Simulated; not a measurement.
**HClF (doublet): correlated methods under varied settings at distance Cl1–H2 along a hydrogen transfer = 1.717 Å**

What do other methods and options give for HClF (doublet) at this geometry, and how long do they take?

Program: an electronic-structure code, Gaussian basis. Level of theory: the settings change from run to run. These are calculated values, not measurements.

9 further runs of the same task are left out: 7 that didn't finish, 2 set aside as unsound or not needed.

## 1. The geometry

The geometry derives from fragments relaxed apart (PBE0/def2-TZVP) and kept rigid, so it is no stationary point. A hydrogen atom is moved between rigid fragments.

3 atoms, charge 0, spin multiplicity 2.

Atoms are counted from 1 here; the program's logs count them from 0.

Bond lengths: H2–F3 1.075 Å.

## 2. HF/cc-pVDZ

in.yaml reads:

```yaml
crystal:
  periodic: [false, false, false]
  atoms:
    - {symbol: Cl, position_ang: [0.000000, 0.000000, -1.503000]}
    - {symbol: H, position_ang: [0.000000, 0.000000, 0.214000]}
    - {symbol: F, position_ang: [0.000000, 0.000000, 1.289000]}
basis:
  gaussian: {orbitals: cc-pVDZ}
magnetization: {spin_polarized: false, initial_magnetization: 1}
hamiltonian: {xc: hf}
accuracy: high
output: {forces: true, orbitals: {seedname: orbitals}}
```

The run is started by

```
dft run in.yaml --threads 1 --pin off --events-out ev --progress --plain --max-ram 2393MiB
```

Output:

```text
Functional definition: HF
  name "HF"
  cite "Fock, Z. Phys. 61, 126 (1930) doi:10.1007/BF01340294"
  parent pbe
  exchange = exact_x
  correlation = 0
674 factors; integrals over basis functions are off by at most 3.3e-9 eV
mean field evaluation 1: about -15221.6856 eV, gradient 2.9e1 eV
mean field evaluation 2: about -15221.6920 eV, gradient 2.9e1 eV
mean field evaluation 4: about -15223.3613 eV, gradient 3.2e0 eV
mean field evaluation 8: about -15223.4077 eV, gradient 2.6e-1 eV
mean field evaluation 16: about -15223.4080 eV, gradient 1.0e-8 eV
mean field evaluation 32: about -15223.3838 eV, gradient 7.6e-1 eV
mean field evaluation 64: about -15223.0011 eV, gradient 2.4e-8 eV
mean field -15223.40804513 eV, -559.4499268620 hartree, gradient 1.2e-8 eV, S^2 0.750000; 4 other end points of the search recorded, 0 dependent functions left out
the calculation of the forces begins
reference -15223.40804513 eV, -559.4499268620 hartree; 14, 13 occupied and 23, 24 virtual orbitals, 674 factors
Total energy: -15223.40804513 eV, -559.4499268620 hartree
Atom 0 at     0.000000     0.000000    -1.503000 Å, force    -0.000000     0.000000    -1.635308 eV/Å
Atom 1 at     0.000000     0.000000     0.214000 Å, force     0.000000    -0.000000     6.799896 eV/Å
Atom 2 at     0.000000     0.000000     1.289000 Å, force     0.000000     0.000000    -5.164588 eV/Å
Dipole moment:    -0.000000     0.000000    -0.744023 e Å
```

It took 0.84 s on 1 thread of Arm Neoverse V1, shared host.

## 3. CCSD on UHF/6-31G*

in.yaml reads:

```yaml
crystal:
  periodic: [false, false, false]
  atoms:
    - {symbol: Cl, position_ang: [0.000000, 0.000000, -1.503000]}
    - {symbol: H, position_ang: [0.000000, 0.000000, 0.214000]}
    - {symbol: F, position_ang: [0.000000, 0.000000, 1.289000]}
basis:
  gaussian: {orbitals: "6-31G*", point_charges: [{charge: 0.50, position_ang: [3.107, 0.046, 0.688]}]}
magnetization: {spin_polarized: true, initial_magnetization: 1}
correlation: {method: ccsd, electrons: outside_noble_gas}
```

The command is unchanged.

Output:

```text
Functional definition: HF
  name "HF"
  cite "Fock, Z. Phys. 61, 126 (1930) doi:10.1007/BF01340294"
  parent pbe
  exchange = exact_x
  correlation = 0
321 factors; integrals over basis functions are off by at most 6.6e-4 eV
mean field evaluation 1: about -15220.6901 eV, gradient 2.1e1 eV
mean field evaluation 2: about -15220.6928 eV, gradient 2.1e1 eV
mean field evaluation 4: about -15222.4612 eV, gradient 1.6e0 eV
mean field evaluation 8: about -15222.4883 eV, gradient 1.1e-3 eV
mean field evaluation 16: about -15222.4554 eV, gradient 1.6e0 eV
mean field evaluation 32: about -15222.4611 eV, gradient 1.0e-1 eV
mean field evaluation 64: about -15222.4683 eV, gradient 3.0e-1 eV
mean field evaluation 96: about -15222.4883 eV, gradient 1.9e-2 eV
mean field evaluation 128: about -15222.1378 eV, gradient 2.2e-1 eV
mean field evaluation 160: about -15222.1247 eV, gradient 3.2e-1 eV
mean field evaluation 192: about -15219.8583 eV, gradient 2.5e-3 eV
mean field evaluation 224: about -15219.8017 eV, gradient 6.5e-2 eV
mean field evaluation 256: about -15220.0069 eV, gradient 4.2e0 eV
mean field -15222.48832853 eV, -559.4161279001 hartree, gradient 9.0e-8 eV, S^2 0.755760; 14 other end points of the search recorded, 0 dependent functions left out
determinant -15222.48832853 eV, -559.4161279001 hartree, with singles and doubles -15231.03671069 eV, -559.7302751503 hartree
determinant -15222.42901716 eV, -559.4139482478 hartree, with singles and doubles -15230.98070889 eV, -559.7282171224 hartree
determinant -15222.12536770 eV, -559.4027893358 hartree, with singles and doubles -15230.76112896 eV, -559.7201477087 hartree
determinant -15219.85830620 eV, -559.3194763622 hartree, with singles and doubles -15227.62623651 eV, -559.6049425361 hartree
determinant -15219.80164725 eV, -559.3173941844 hartree, with singles and doubles -15227.56125222 eV, -559.6025544072 hartree
determinant -15219.67530024 eV, -559.3127510175 hartree, with singles and doubles -15228.91030762 eV, -559.6521312788 hartree
determinant -15222.48832853 eV, -559.4161279001 hartree, with singles and doubles -15231.03692976 eV, -559.7302832010 hartree
determinant -15222.42901716 eV, -559.4139482478 hartree, with singles and doubles -15230.98166734 eV, -559.7282523446 hartree
determinant -15222.12536770 eV, -559.4027893358 hartree, with singles and doubles -15230.76065938 eV, -559.7201304520 hartree
6 core orbitals not correlated: weight in the atoms' cores, before any rotation towards them, 1.000 or more for the frozen orbitals, at most 0.000 for the correlated occupied ones
reference -15222.48832853 eV, -559.4161279001 hartree; 8, 7 occupied and 22, 23 virtual orbitals, 321 factors
second order -8.01757985 eV of doubles, -0.00000000 eV of singles
cycle   1  -8.54859630 eV  change    4.9e-6 eV  update   1.9e-6
Total energy: -15231.03692482 eV, -559.7302830196 hartree
```

It took 3.5 s on 1 thread of Arm Neoverse V1, shared host.

From the report: ⟨S²⟩ of the determinant 0.756 (pure doublet: 0.75); correlation -8.5486 eV; T1 0.008; largest double amplitude 0.05.

## 4. HF/cc-pVDZ

in.yaml reads:

```yaml
crystal:
  periodic: [false, false, false]
  atoms:
    - {symbol: Cl, position_ang: [0.000000, 0.000000, -1.503000]}
    - {symbol: H, position_ang: [0.000000, 0.000000, 0.214000]}
    - {symbol: F, position_ang: [0.000000, 0.000000, 1.289000]}
basis:
  gaussian: {orbitals: cc-pVDZ}
magnetization: {spin_polarized: true, initial_magnetization: 1}
hamiltonian: {xc: hf}
accuracy: high
scf: {lower_state_search: full}
output: {orbitals: {seedname: orbitals}}
```

The command is unchanged.

Output:

```text
Functional definition: HF
  name "HF"
  cite "Fock, Z. Phys. 61, 126 (1930) doi:10.1007/BF01340294"
  parent pbe
  exchange = exact_x
  correlation = 0
674 factors; integrals over basis functions are off by at most 3.3e-9 eV
mean field evaluation 1: about -15221.7090 eV, gradient 2.1e1 eV
mean field evaluation 2: about -15221.7164 eV, gradient 2.1e1 eV
mean field evaluation 4: about -15223.4906 eV, gradient 1.6e0 eV
mean field evaluation 8: about -15223.5206 eV, gradient 1.9e-1 eV
mean field evaluation 16: about -15223.5212 eV, gradient 3.0e-7 eV
mean field evaluation 32: about -15223.1470 eV, gradient 1.4e0 eV
mean field evaluation 64: about -15223.1957 eV, gradient 7.0e-1 eV
mean field evaluation 96: about -15214.0139 eV, gradient 3.5e-1 eV
mean field -15223.52122866 eV, -559.4540862799 hartree, gradient 2.8e-8 eV, S^2 0.756349; 6 other end points of the search recorded, 0 dependent functions left out
reference -15223.52122866 eV, -559.4540862799 hartree; 14, 13 occupied and 23, 24 virtual orbitals, 674 factors
Total energy: -15223.52122866 eV, -559.4540862799 hartree
```

Run time: 1.1 s. Hardware: 1 thread of Arm Neoverse V1, shared host.

From the report: ⟨S²⟩ of the determinant 0.756 (pure doublet: 0.75).

## 5. CCSDT on UHF/STO-3G

in.yaml reads:

```yaml
crystal:
  periodic: [false, false, false]
  atoms:
    - {symbol: Cl, position_ang: [0.000000, 0.000000, -1.503000]}
    - {symbol: H, position_ang: [0.000000, 0.000000, 0.214000]}
    - {symbol: F, position_ang: [0.000000, 0.000000, 1.289000]}
basis:
  gaussian: {orbitals: STO-3G, point_charges: [{charge: -1.00, position_ang: [3.189, 0.651, -0.717]}]}
magnetization: {spin_polarized: true, initial_magnetization: 1}
correlation: {method: ccsdt, electrons: all}
scf: {lower_state_search: off}
```

The command is unchanged.

Output:

```text
Functional definition: HF
  name "HF"
  cite "Fock, Z. Phys. 61, 126 (1930) doi:10.1007/BF01340294"
  parent pbe
  exchange = exact_x
  correlation = 0
these checks for a lower state are left out or cut short: stability, starts, cluster_reference, orbital_swaps, neighbouring_geometries, increment
227 factors; integrals over basis functions are off by at most 5.2e-8 eV
mean field evaluation 1: about -15048.4871 eV, gradient 1.2e1 eV
mean field evaluation 2: about -15048.5106 eV, gradient 1.2e1 eV
mean field evaluation 4: about -15050.2016 eV, gradient 1.4e0 eV
mean field evaluation 8: about -15050.2710 eV, gradient 4.9e-2 eV
mean field evaluation 16: about -15050.3071 eV, gradient 4.9e-1 eV
mean field -15050.41293797 eV, -553.0924739340 hartree, gradient 1.2e-6 eV, S^2 0.802331; 0 other end points of the search recorded, 0 dependent functions left out
reference -15050.41293797 eV, -553.0924739340 hartree; 14, 13 occupied and 1, 2 virtual orbitals, 227 factors
second order -0.55070747 eV of doubles, -0.00000000 eV of singles
cycle   1  -0.75470479 eV  change   -2.0e-1 eV  update   4.4e-2
cycle   2  -0.95598748 eV  change   -2.0e-1 eV  update   2.7e-2
cycle   3  -0.98316453 eV  change   -2.7e-2 eV  update   8.7e-3
cycle   4  -0.98668521 eV  change   -3.5e-3 eV  update   1.6e-3
cycle   5  -0.98678040 eV  change   -9.5e-5 eV  update   1.1e-3
cycle   6  -0.98652192 eV  change    2.6e-4 eV  update   1.1e-3
cycle   7  -0.98739455 eV  change   -8.7e-4 eV  update   1.0e-3
cycle   8  -0.98751948 eV  change   -1.2e-4 eV  update   7.6e-4
cycle   9  -0.98712763 eV  change    3.9e-4 eV  update   4.5e-4
cycle  10  -0.98749505 eV  change   -3.7e-4 eV  update   2.8e-4
cycle  11  -0.98762320 eV  change   -1.3e-4 eV  update   1.8e-4
cycle  12  -0.98746800 eV  change    1.6e-4 eV  update   1.4e-4
cycle  13  -0.98746784 eV  change    1.6e-7 eV  update   9.4e-5
cycle  14  -0.98755246 eV  change   -8.5e-5 eV  update   3.6e-5
cycle  15  -0.98756556 eV  change   -1.3e-5 eV  update   1.2e-5
cycle  16  -0.98755217 eV  change    1.3e-5 eV  update   5.4e-6
cycle  17  -0.98754804 eV  change    4.1e-6 eV  update   2.1e-6
cycle  18  -0.98754973 eV  change   -1.7e-6 eV  update   9.7e-7
Total energy: -15051.40048769 eV, -553.1287657171 hartree
Checks for a lower state left out: stability, starts, cluster_reference, orbital_swaps, neighbouring_geometries, increment
```

It took 0.42 s on 1 thread of Arm Neoverse V1, shared host.

From the report: ⟨S²⟩ of the determinant 0.802 (pure doublet: 0.75); correlation -0.9875 eV; T1 0.012; largest double amplitude 0.11.

[end of part 1 of 2]
